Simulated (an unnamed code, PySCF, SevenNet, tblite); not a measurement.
# Equilibrium lattice constant a of zinc-blende AlP: levels of theory against measurement

Reference value: 5.451 Å (measured, static lattice: zero-point anharmonic expansion removed; as tabulated in Mejia-Rodriguez and Trickey (2018), arXiv:1807.09216).

Q: Put these levels in order of the equilibrium lattice constant a that they give for zinc-blende AlP, smallest first: GFN2-xTB (tblite), LDA (unnamed code), MP2 (PySCF), SevenNet-0 (SevenNet).

A: MP2 (5.414 ± 0.02 Å), LDA (5.434 Å), SevenNet-0 (5.504 Å), GFN2-xTB (5.522 Å). MP2 and LDA lie only about MP2's bar apart, so the order of these two is not firm.

Errors against the reference: GFN2-xTB +1.30 %, SevenNet-0 +0.97 %, LDA -0.31 %, MP2 -0.68 %.

A ± on a computed value is a rough bar: the spread of its extrapolation, a floor set from checks against published values, or a statistical error. GFN2-xTB: the method was fitted mainly to molecules. GFN2-xTB: the run uses a supercell at the zone centre in place of a k mesh. The unnamed code's density-functional and Hartree–Fock values are scalar-relativistic unless marked +SOC, with PAW data made under PBE.

Machine-learned potentials (SevenNet-0) are trained on DFT data, which may include these solids.

Differences are worked out from the printed values.
